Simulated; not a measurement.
# C5H10: a spread of methods and bases

How do the results and run time of C5H10 respond when the settings are drawn wide?

Computed with an electronic-structure code, Gaussian basis. Level: the settings change from run to run.

## Step 1: The molecule

An earlier PBE0-D4 in a triple-zeta def2 set relaxation fixed the geometry.

SMILES `C/C=C/CC`, 15 atoms, charge 0, spin multiplicity 1.

Atoms are counted from 1 here; the program's logs count them from 0.

Bond lengths: C1–C2 1.491 Å, C1–H6 1.095 Å, C1–H7 1.095 Å, C1–H8 1.092 Å, C2–C3 1.327 Å, C2–H9 1.088 Å, C3–C4 1.495 Å, C3–H10 1.090 Å, C4–C5 1.517 Å, C4–H11 1.098 Å, C4–H12 1.098 Å, C5–H13 1.093 Å, C5–H14 1.093 Å, C5–H15 1.092 Å. Angles: C2–C1–H6 111.2°, C2–C1–H7 111.2°, C2–C1–H8 111.5°, H6–C1–H7 106.6°, H6–C1–H8 108.1°, H7–C1–H8 108.1°, C1–C2–C3 124.7°, C1–C2–H9 116.1°, C3–C2–H9 119.2°, C2–C3–C4 126.6°, C2–C3–H10 118.1°, C4–C3–H10 115.3°, C3–C4–C5 115.7°, C3–C4–H11 108.4°, C3–C4–H12 108.4°, C5–C4–H11 109.5°, C5–C4–H12 109.5°, H11–C4–H12 104.7° and more.

## Step 2: wB97X/STO-3G

in.yaml reads:

```yaml
crystal:
  periodic: [false, false, false]
  atoms:
    - {symbol: C, position_ang: [-1.490684, 1.485142, 1.260719]}
    - {symbol: C, position_ang: [-0.596928, 0.714437, 0.349895]}
    - {symbol: C, position_ang: [-0.042946, -0.455053, 0.645837]}
    - {symbol: C, position_ang: [0.856918, -1.263004, -0.233061]}
    - {symbol: C, position_ang: [1.161000, -0.663760, -1.592768]}
    - {symbol: H, position_ang: [-2.475144, 1.644315, 0.808663]}
    - {symbol: H, position_ang: [-1.080179, 2.477947, 1.471980]}
    - {symbol: H, position_ang: [-1.634053, 0.967999, 2.211816]}
    - {symbol: H, position_ang: [-0.400732, 1.164057, -0.621194]}
    - {symbol: H, position_ang: [-0.251725, -0.889930, 1.623277]}
    - {symbol: H, position_ang: [1.795787, -1.444196, 0.306215]}
    - {symbol: H, position_ang: [0.412076, -2.258379, -0.361870]}
    - {symbol: H, position_ang: [1.653645, 0.307300, -1.498520]}
    - {symbol: H, position_ang: [0.248966, -0.519118, -2.177369]}
    - {symbol: H, position_ang: [1.822100, -1.318457, -2.164119]}
basis:
  gaussian: {orbitals: STO-3G}
hamiltonian: {xc: {name: wB97X}}
```

Run with:

```bash
$ dft run in.yaml --threads 4 --pin off --events-out ev --progress --plain --max-ram 10444MiB
```

What it wrote:

```text
Functional definition: wB97X
  name "wB97X"
  cite "Chai & Head-Gordon, J. Chem. Phys. 128, 084106 (2008) doi:10.1063/1.2834918"
  cite "Becke, J. Chem. Phys. 107, 8554 (1997) doi:10.1063/1.475007"
  parameter omega = 0.3/bohr
  parameter cx = 0.157706
  parameter cx1 = 0.726479
  parameter cx2 = 1.04760
  parameter cx3 = -5.70635
  parameter cx4 = 13.2794
  parameter css1 = -4.33879
  parameter css2 = 18.2308
  parameter css3 = -31.7430
  parameter css4 = 17.2901
  parameter cos1 = 2.37031
  parameter cos2 = -11.3995
  parameter cos3 = 6.58405
  parameter cos4 = -3.78132
  # The coefficients of nought are those of the uniform gas.
  exchange = spin_sum(e_x_unif_sr(omega)*poly(b97_u_x, 1 - cx, cx1, cx2, cx3, cx4)) + cx*exact_x_sr(omega)
      + exact_x_lr(omega)
  correlation = spin_sum(e_c_pw_same_spin*poly(b97_u_same, 1, css1, css2, css3, css4))
      + integral(e_c_pw_opposite_spin*poly(b97_u_opposite, 1, cos1, cos2, cos3, cos4))
488 factors; integrals over basis functions are off by at most 4.7e-5 eV
200 factors; integrals over basis functions are off by at most 1.9e-6 eV
mean field evaluation 1: about -5283.0366 eV, gradient 9.2e0 eV
mean field evaluation 2: about -5283.3618 eV, gradient 3.1e0 eV
mean field evaluation 4: about -5283.3920 eV, gradient 1.0e-1 eV
mean field evaluation 8: about -5283.2929 eV, gradient 1.2e-3 eV
mean field -5283.29285678 eV, -194.1574313420 hartree, gradient 3.5e-5 eV, S^2 0.000000; 0 other end points of the search recorded, 0 dependent functions left out
reference -5283.29283408 eV, -194.1574305081 hartree; 20, 20 occupied and 15, 15 virtual orbitals, 488 factors
Total energy: -5283.29283408 eV, -194.1574305081 hartree
```

Wall time 0.55 s (4 threads of AMD EPYC 9R45, shared host).

## Step 3: revPBE/STO-3G

Set apart from the defaults: coordinates scaled by 1.25, D3(BJ) with three-body dispersion, the search for lower states set to off.

in.yaml reads:

```yaml
crystal:
  periodic: [false, false, false]
  atoms:
    - {symbol: C, position_ang: [-1.863355, 1.856427, 1.575899]}
    - {symbol: C, position_ang: [-0.746161, 0.893046, 0.437369]}
    - {symbol: C, position_ang: [-0.053682, -0.568816, 0.807297]}
    - {symbol: C, position_ang: [1.071147, -1.578755, -0.291327]}
    - {symbol: C, position_ang: [1.451250, -0.829700, -1.990960]}
    - {symbol: H, position_ang: [-3.093930, 2.055394, 1.010828]}
    - {symbol: H, position_ang: [-1.350224, 3.097434, 1.839975]}
    - {symbol: H, position_ang: [-2.042566, 1.209999, 2.764769]}
    - {symbol: H, position_ang: [-0.500914, 1.455071, -0.776493]}
    - {symbol: H, position_ang: [-0.314657, -1.112412, 2.029096]}
    - {symbol: H, position_ang: [2.244733, -1.805245, 0.382769]}
    - {symbol: H, position_ang: [0.515095, -2.822973, -0.452338]}
    - {symbol: H, position_ang: [2.067056, 0.384125, -1.873150]}
    - {symbol: H, position_ang: [0.311208, -0.648898, -2.721711]}
    - {symbol: H, position_ang: [2.277625, -1.648072, -2.705149]}
basis:
  gaussian: {orbitals: STO-3G}
hamiltonian: {xc: {name: revPBE}, dispersion: d3bjatm}
scf: {lower_state_search: off}
output: {forces: true}
```

Same command.

What it wrote, shortened:

```text
Functional definition: revPBE
  name "revPBE"
  cite "Zhang & Yang, Phys. Rev. Lett. 80, 890 (1998) doi:10.1103/PhysRevLett.80.890"
  cite "Perdew, Burke & Ernzerhof, Phys. Rev. Lett. 77, 3865 (1996) doi:10.1103/PhysRevLett.77.3865"
[...]
479 factors; integrals over basis functions are off by at most 4.8e-5 eV
[...]
mean field -5269.38707388 eV, -193.6464032461 hartree, gradient 4.6e-6 eV, S^2 0.000000; 0 other end points of the search recorded, 0 dependent functions left out
[...]
reference -5269.38711235 eV, -193.6464046602 hartree; 20, 20 occupied and 15, 15 virtual orbitals, 479 factors
Total energy: -5270.06530928 eV, -193.6713279374 hartree
Atom 0 at    -1.863355     1.856427     1.575899 Å, force    -0.420952     0.321800     0.477895 eV/Å
Atom 1 at    -0.746161     0.893046     0.437369 Å, force     1.712021    -3.198391     0.389701 eV/Å
[...]
Atom 7 at    -2.042566     1.209999     2.764769 Å, force     0.753894     2.276052    -4.443761 eV/Å
Atom 8 at    -0.500914     1.455071    -0.776493 Å, force    -0.881206    -2.045048     4.394919 eV/Å
Atom 9 at    -0.314657    -1.112412     2.029096 Å, force     0.954140     1.938552    -4.405003 eV/Å
Atom 10 at     2.244733    -1.805245     0.382769 Å, force    -4.127461     1.006644    -2.397658 eV/Å
Atom 11 at     0.515095    -2.822973    -0.452338 Å, force     1.816047     4.502613     0.470792 eV/Å
Atom 12 at     2.067056     0.384125    -1.873150 Å, force    -2.279391    -4.486687    -0.266675 eV/Å
Atom 13 at     0.311208    -0.648898    -2.721711 Å, force     4.110597    -0.726815     2.822607 eV/Å
Atom 14 at     2.277625    -1.648072    -2.705149 Å, force    -3.033833     2.877649     2.777522 eV/Å
Dipole moment:     0.012050    -0.005874    -0.017955 e Å
Checks for a lower state left out: stability, starts, cluster_reference, orbital_swaps, neighbouring_geometries, increment
```

It took 0.25 s on 4 threads of AMD EPYC 9R45, shared host.

Largest force 5.049 eV/Å, dipole 0.11 D.

## Step 4: wPBEh/def2-SVPD

This run has atoms shaken by 0.08 Å.

in.yaml reads:

```yaml
crystal:
  periodic: [false, false, false]
  atoms:
    - {symbol: C, position_ang: [-1.394499, 1.435884, 1.221387]}
    - {symbol: C, position_ang: [-0.543953, 0.663929, 0.284341]}
    - {symbol: C, position_ang: [0.040578, -0.468397, 0.630770]}
    - {symbol: C, position_ang: [0.749393, -1.218271, -0.180955]}
    - {symbol: C, position_ang: [1.154277, -0.632214, -1.660681]}
    - {symbol: H, position_ang: [-2.441073, 1.566142, 0.762723]}
    - {symbol: H, position_ang: [-0.913236, 2.483227, 1.507534]}
    - {symbol: H, position_ang: [-1.748530, 0.975277, 2.225333]}
    - {symbol: H, position_ang: [-0.366423, 1.239125, -0.622340]}
    - {symbol: H, position_ang: [-0.274330, -0.841675, 1.592612]}
    - {symbol: H, position_ang: [1.668619, -1.567756, 0.395379]}
    - {symbol: H, position_ang: [0.405988, -2.120085, -0.242742]}
    - {symbol: H, position_ang: [1.734452, 0.326394, -1.664548]}
    - {symbol: H, position_ang: [0.306013, -0.544524, -2.074774]}
    - {symbol: H, position_ang: [1.784769, -1.464391, -2.101070]}
basis:
  gaussian: {orbitals: def2-SVPD}
hamiltonian: {xc: {name: wPBEh}}
```

Same command.

What it wrote, shortened:

```text
Functional definition: wPBEh
  name "wPBEh"
  cite "Heyd, Scuseria & Ernzerhof, J. Chem. Phys. 118, 8207 (2003) doi:10.1063/1.1564060"
  cite "Krukau, Vydrov, Izmaylov & Scuseria, J. Chem. Phys. 125, 224106 (2006) doi:10.1063/1.2404663"
  cite "Heyd & Scuseria, J. Chem. Phys. 120, 7274 (2004) doi:10.1063/1.1668634"
  cite "Ernzerhof & Perdew, J. Chem. Phys. 109, 3313 (1998) doi:10.1063/1.476928"
  cite "Perdew, Burke & Ernzerhof, Phys. Rev. Lett. 77, 3865 (1996) doi:10.1103/PhysRevLett.77.3865"
  parent pbe
[...]
1485 factors; their error is unknown
221 factors; integrals over basis functions are off by at most 2.8e-7 eV
[...]
mean field -5335.65459563 eV, -196.0816897530 hartree, gradient 7.9e-5 eV, S^2 0.000000; 0 other end points of the search recorded, 0 dependent functions left out
reference -5335.65464538 eV, -196.0816915810 hartree; 20, 20 occupied and 160, 160 virtual orbitals, 1485 factors
Total energy: -5335.65464538 eV, -196.0816915810 hartree
```

It took 0.9 s on 4 threads of AMD EPYC 9R45, shared host; peak memory 0.36 GiB.

## Step 5: RPBE/ANO-RCC-VTZP

Options: charge +1, multiplicity 2, D4 dispersion, high accuracy.

in.yaml reads:

```yaml
crystal:
  periodic: [false, false, false]
  atoms:
    - {symbol: C, position_ang: [-1.490684, 1.485142, 1.260719]}
    - {symbol: C, position_ang: [-0.596928, 0.714437, 0.349895]}
    - {symbol: C, position_ang: [-0.042946, -0.455053, 0.645837]}
    - {symbol: C, position_ang: [0.856918, -1.263004, -0.233061]}
    - {symbol: C, position_ang: [1.161000, -0.663760, -1.592768]}
    - {symbol: H, position_ang: [-2.475144, 1.644315, 0.808663]}
    - {symbol: H, position_ang: [-1.080179, 2.477947, 1.471980]}
    - {symbol: H, position_ang: [-1.634053, 0.967999, 2.211816]}
    - {symbol: H, position_ang: [-0.400732, 1.164057, -0.621194]}
    - {symbol: H, position_ang: [-0.251725, -0.889930, 1.623277]}
    - {symbol: H, position_ang: [1.795787, -1.444196, 0.306215]}
    - {symbol: H, position_ang: [0.412076, -2.258379, -0.361870]}
    - {symbol: H, position_ang: [1.653645, 0.307300, -1.498520]}
    - {symbol: H, position_ang: [0.248966, -0.519118, -2.177369]}
    - {symbol: H, position_ang: [1.822100, -1.318457, -2.164119]}
basis:
  gaussian: {orbitals: ANO-RCC-VTZP}
total_charge: 1
magnetization: {spin_polarized: true, initial_magnetization: 1}
hamiltonian: {xc: {name: RPBE}, dispersion: d4}
accuracy: high
output: {forces: true}
```

Launched as before.

What it wrote, shortened:

```text
Functional definition: RPBE
  name "RPBE"
  cite "Hammer, Hansen & Nørskov, Phys. Rev. B 59, 7413 (1999) doi:10.1103/PhysRevB.59.7413"
  cite "Perdew, Burke & Ernzerhof, Phys. Rev. Lett. 77, 3865 (1996) doi:10.1103/PhysRevLett.77.3865"
[...]
5619 factors; integrals over basis functions are off by at most 3.0e-9 eV
[...]
mean field -5343.74018446 eV, -196.3788296618 hartree, gradient 5.4e-8 eV, S^2 0.752228; 3 other end points of the search recorded, 0 dependent functions left out
[...]
reference -5343.74018990 eV, -196.3788298616 hartree; 20, 19 occupied and 270, 271 virtual orbitals, 5619 factors
Total energy: -5344.64562648 eV, -196.4121040420 hartree
Relativity: scalar
Atom 0 at    -1.490684     1.485142     1.260719 Å, force     0.657112    -1.222896     0.167960 eV/Å
Atom 1 at    -0.596928     0.714437     0.349895 Å, force    -2.268679     4.292890    -0.599177 eV/Å
[...]
Atom 5 at    -2.475144     1.644315     0.808663 Å, force    -0.265922     0.261907    -0.372253 eV/Å
Atom 6 at    -1.080179     2.477947     1.471980 Å, force     0.094173     0.477304    -0.200706 eV/Å
Atom 7 at    -1.634053     0.967999     2.211816 Å, force    -0.032206    -0.075442     0.158973 eV/Å
Atom 8 at    -0.400732     1.164057    -0.621194 Å, force     0.049107     0.090962    -0.216281 eV/Å
Atom 9 at    -0.251725    -0.889930     1.623277 Å, force    -0.046777    -0.096691     0.215404 eV/Å
Atom 10 at     1.795787    -1.444196     0.306215 Å, force     0.227468    -0.331219     0.502255 eV/Å
Atom 11 at     0.412076    -2.258379    -0.361870 Å, force    -0.123999    -0.537944     0.331277 eV/Å
Atom 12 at     1.653645     0.307300    -1.498520 Å, force     0.155999     0.158942    -0.027265 eV/Å
Atom 13 at     0.248966    -0.519118    -2.177369 Å, force    -0.143041    -0.017487    -0.174571 eV/Å
Atom 14 at     1.822100    -1.318457    -2.164119 Å, force     0.077773    -0.092985    -0.048640 eV/Å
Dipole moment:    -0.187185     0.092004     0.272545 e Å
```

It took 100 s on 4 threads of AMD EPYC 9R45, shared host; peak memory 3.6 GiB.

Largest force 5.044 eV/Å, ⟨S²⟩ 0.752.

## Step 6: B97M-V/def2-TZVPD

This run has a grid of angular degree 23.

Changes to in.yaml since step 5:

```diff
@@ -19,7 +19,4 @@
 basis:
-  gaussian: {orbitals: ANO-RCC-VTZP}
-total_charge: 1
-magnetization: {spin_polarized: true, initial_magnetization: 1}
-hamiltonian: {xc: {name: RPBE}, dispersion: d4}
-accuracy: high
+  gaussian: {orbitals: def2-TZVPD, final_grid: {core_spheres: 8, valence_spheres: 7, degree: 23}}
+hamiltonian: {xc: {name: B97M-V}}
 output: {forces: true}
```

Same command.

What it wrote, shortened:

```text
Functional definition: B97M-V
  name "B97M-V"
  cite "Mardirossian & Head-Gordon, J. Chem. Phys. 142, 074111 (2015) doi:10.1063/1.4907719"
  cite "Becke, J. Chem. Phys. 107, 8554 (1997) doi:10.1063/1.475007"
  cite "Vydrov & Van Voorhis, J. Chem. Phys. 133, 244103 (2010) doi:10.1063/1.3521275"
  # Of w^i u^j: cxij and so on, Table III.
[...]
  gx(w, u) = cx00 + cx01*u + cx02*u^2 + (cx10 + cx11*u)*w
  gss(w, u) = css00 + css02*u^2 + css10*w + (css32*w^3 + css42*w^4)*u^2
  gos(w, u) = cos00 + cos01*u + cos03*u^3 + cos10*w + cos32*w^3*u^2
[...]
      + integral(e_c_pw_mod_opposite_spin*gos(b97_w_opposite, b97_u_opposite)) + vv10(b, c)
1380 factors; their error is unknown
[...]
mean field -5350.01905238 eV, -196.6095738018 hartree, gradient 6.6e-5 eV, S^2 0.000000; 0 other end points of the search recorded, 0 dependent functions left out
[...]
Atom 5 at    -2.475144     1.644315     0.808663 Å, force     0.149163    -0.006553     0.078667 eV/Å
Atom 6 at    -1.080179     2.477947     1.471980 Å, force    -0.081909    -0.144330    -0.031530 eV/Å
Atom 7 at    -1.634053     0.967999     2.211816 Å, force     0.028271     0.071650    -0.148586 eV/Å
Atom 8 at    -0.400732     1.164057    -0.621194 Å, force    -0.035124    -0.063167     0.154989 eV/Å
Atom 9 at    -0.251725    -0.889930     1.623277 Å, force     0.027134     0.065472    -0.137531 eV/Å
Atom 10 at     1.795787    -1.444196     0.306215 Å, force    -0.125295    -0.002583    -0.074560 eV/Å
Atom 11 at     0.412076    -2.258379    -0.361870 Å, force     0.081623     0.117996     0.024780 eV/Å
Atom 12 at     1.653645     0.307300    -1.498520 Å, force    -0.087152    -0.143619    -0.018041 eV/Å
Atom 13 at     0.248966    -0.519118    -2.177369 Å, force     0.141206    -0.010389     0.091097 eV/Å
Atom 14 at     1.822100    -1.318457    -2.164119 Å, force    -0.107444     0.110777     0.087688 eV/Å
Dipole moment:     0.013411    -0.015833    -0.009326 e Å
```

Wall time 2.2 s (4 threads of AMD EPYC 9R45, shared host); peak memory 0.37 GiB.

Largest force 0.177 eV/Å, dipole 0.11 D.

## Step 7: CAM-B3LYP/ANO-RCC-VTZP

Options: atoms shaken by 0.15 Å, D4 dispersion, the search for lower states set to full.

in.yaml reads:

```yaml
crystal:
  periodic: [false, false, false]
  atoms:
    - {symbol: C, position_ang: [-1.424038, 1.643256, 1.591899]}
    - {symbol: C, position_ang: [-0.722013, 0.742843, 0.406212]}
    - {symbol: C, position_ang: [-0.244239, -0.531606, 0.532184]}
    - {symbol: C, position_ang: [0.743175, -1.379284, -0.225307]}
    - {symbol: C, position_ang: [1.137180, -0.749595, -1.349096]}
    - {symbol: H, position_ang: [-2.546591, 1.820545, 0.980910]}
    - {symbol: H, position_ang: [-1.162680, 2.057424, 1.686997]}
    - {symbol: H, position_ang: [-1.500296, 0.960976, 2.239978]}
    - {symbol: H, position_ang: [-0.197226, 0.850061, -0.798285]}
    - {symbol: H, position_ang: [-0.314151, -0.989090, 1.652186]}
    - {symbol: H, position_ang: [1.937513, -1.453358, 0.058804]}
    - {symbol: H, position_ang: [0.458651, -2.149962, -0.267495]}
    - {symbol: H, position_ang: [1.524425, -0.002535, -1.323482]}
    - {symbol: H, position_ang: [0.032252, -0.568151, -2.190541]}
    - {symbol: H, position_ang: [1.768359, -1.467014, -1.873411]}
basis:
  gaussian: {orbitals: ANO-RCC-VTZP}
hamiltonian: {xc: {name: CAM-B3LYP}, dispersion: d4}
scf: {lower_state_search: full}
output: {forces: true}
```

Same command.

What it wrote, shortened:

```text
Functional definition: CAM-B3LYP
  name "CAM-B3LYP"
  cite "Yanai, Tew & Handy, Chem. Phys. Lett. 393, 51 (2004) doi:10.1016/j.cplett.2004.06.011"
  cite "Iikura, Tsuneda, Yanai & Hirao, J. Chem. Phys. 115, 3540 (2001) doi:10.1063/1.1383587"
  cite "Becke, Phys. Rev. A 38, 3098 (1988) doi:10.1103/PhysRevA.38.3098"
  cite "Lee, Yang & Parr, Phys. Rev. B 37, 785 (1988) doi:10.1103/PhysRevB.37.785"
  cite "Vosko, Wilk & Nusair, Can. J. Phys. 58, 1200 (1980) doi:10.1139/p80-159"
[...]
  # Exact exchange under (alpha + beta erf(omega r))/r, Becke's under what is left of 1/r.
[...]
1645 factors; their error is unknown
588 factors; integrals over basis functions are off by at most 9.0e-6 eV
[...]
mean field -5314.96549360 eV, -195.3213792768 hartree, gradient 1.0e-5 eV, S^2 0.000000; 0 other end points of the search recorded, 0 dependent functions left out
[...]
Atom 5 at    -2.546591     1.820545     0.980910 Å, force     3.292692    -0.000983     2.612215 eV/Å
Atom 6 at    -1.162680     2.057424     1.686997 Å, force    85.319032   136.235881    31.161134 eV/Å
Atom 7 at    -1.500296     0.960976     2.239978 Å, force    -0.953207    -4.253158     5.122583 eV/Å
Atom 8 at    -0.197226     0.850061    -0.798285 Å, force    -2.521911     1.842698     3.399154 eV/Å
Atom 9 at    -0.314151    -0.989090     1.652186 Å, force    -0.456658     0.833186    -2.357725 eV/Å
Atom 10 at     1.937513    -1.453358     0.058804 Å, force    -2.828131    -0.118860     1.869913 eV/Å
Atom 11 at     0.458651    -2.149962    -0.267495 Å, force    -6.713682   -18.967453    -1.493981 eV/Å
Atom 12 at     1.524425    -0.002535    -1.323482 Å, force     7.866089    15.589820     0.947109 eV/Å
Atom 13 at     0.032252    -0.568151    -2.190541 Å, force     3.128709    -0.320927     1.920563 eV/Å
Atom 14 at     1.768359    -1.467014    -1.873411 Å, force     0.035601     0.369401    -0.820107 eV/Å
Dipole moment:     0.147123    -0.052442     0.086264 e Å
```

It took 8.5 s on 4 threads of AMD EPYC 9R45, shared host; peak memory 1.6 GiB.

Largest force 164.967 eV/Å, dipole 0.86 D.

## Step 8: r2SCANh/aug-cc-pVTZ

Options: a point charge of -1.00 e beside it, relativity set to none.

in.yaml reads:

```yaml
crystal:
  periodic: [false, false, false]
  atoms:
    - {symbol: C, position_ang: [-1.490684, 1.485142, 1.260719]}
    - {symbol: C, position_ang: [-0.596928, 0.714437, 0.349895]}
    - {symbol: C, position_ang: [-0.042946, -0.455053, 0.645837]}
    - {symbol: C, position_ang: [0.856918, -1.263004, -0.233061]}
    - {symbol: C, position_ang: [1.161000, -0.663760, -1.592768]}
    - {symbol: H, position_ang: [-2.475144, 1.644315, 0.808663]}
    - {symbol: H, position_ang: [-1.080179, 2.477947, 1.471980]}
    - {symbol: H, position_ang: [-1.634053, 0.967999, 2.211816]}
    - {symbol: H, position_ang: [-0.400732, 1.164057, -0.621194]}
    - {symbol: H, position_ang: [-0.251725, -0.889930, 1.623277]}
    - {symbol: H, position_ang: [1.795787, -1.444196, 0.306215]}
    - {symbol: H, position_ang: [0.412076, -2.258379, -0.361870]}
    - {symbol: H, position_ang: [1.653645, 0.307300, -1.498520]}
    - {symbol: H, position_ang: [0.248966, -0.519118, -2.177369]}
    - {symbol: H, position_ang: [1.822100, -1.318457, -2.164119]}
basis:
  gaussian: {orbitals: aug-cc-pVTZ, point_charges: [{charge: -1.00, position_ang: [6.101, 0.206, -0.996]}]}
hamiltonian: {xc: {name: r2SCANh}, pseudopotentials: {relativity: none}}
output: {forces: true}
```

Same command.

What it wrote, shortened:

```text
Functional definition: r2SCANh
  name "r2SCANh"
  cite "Bursch, Neugebauer, Ehlert & Grimme, J. Chem. Phys. 156, 134105 (2022) doi:10.1063/5.0086040"
  cite "Furness, Kaplan, Ning, Perdew & Sun, J. Phys. Chem. Lett. 11, 8208 (2020) doi:10.1021/acs.jpclett.0c02405"
  cite "Furness, Kaplan, Ning, Perdew & Sun, J. Phys. Chem. Lett. 11, 9248 (2020) doi:10.1021/acs.jpclett.0c03077"
  parent r2scan
[...]
1625 factors; their error is unknown
[...]
mean field -5346.28832158 eV, -196.4724719738 hartree, gradient 4.8e-5 eV, S^2 0.000000; 0 other end points of the search recorded, 0 dependent functions left out
[...]
reference -5346.28834399 eV, -196.4724727971 hartree; 20, 20 occupied and 440, 440 virtual orbitals, 1625 factors
Total energy: -5346.28834399 eV, -196.4724727971 hartree
Atom 0 at    -1.490684     1.485142     1.260719 Å, force    -0.048631     0.068408     0.069003 eV/Å
[...]
Atom 5 at    -2.475144     1.644315     0.808663 Å, force     0.039929     0.005400     0.032637 eV/Å
Atom 6 at    -1.080179     2.477947     1.471980 Å, force    -0.032011    -0.060813    -0.003487 eV/Å
Atom 7 at    -1.634053     0.967999     2.211816 Å, force     0.014572     0.031532    -0.059746 eV/Å
Atom 8 at    -0.400732     1.164057    -0.621194 Å, force     0.012817    -0.036949     0.092663 eV/Å
Atom 9 at    -0.251725    -0.889930     1.623277 Å, force     0.012232     0.040900    -0.022196 eV/Å
Atom 10 at     1.795787    -1.444196     0.306215 Å, force    -0.067189     0.051651    -0.083686 eV/Å
Atom 11 at     0.412076    -2.258379    -0.361870 Å, force     0.001903     0.031359     0.033721 eV/Å
Atom 12 at     1.653645     0.307300    -1.498520 Å, force     0.024818    -0.163302    -0.006689 eV/Å
Atom 13 at     0.248966    -0.519118    -2.177369 Å, force    -0.009619    -0.022242     0.039358 eV/Å
Atom 14 at     1.822100    -1.318457    -2.164119 Å, force    -0.015473     0.116965     0.105877 eV/Å
Dipole moment:     0.244158    -0.034187    -0.057504 e Å
```

Wall time 6.5 s (4 threads of AMD EPYC 9R45, shared host); peak memory 2.3 GiB.

Largest force 0.166 eV/Å, dipole 1.22 D.

(Continued in part 2 of 2.)
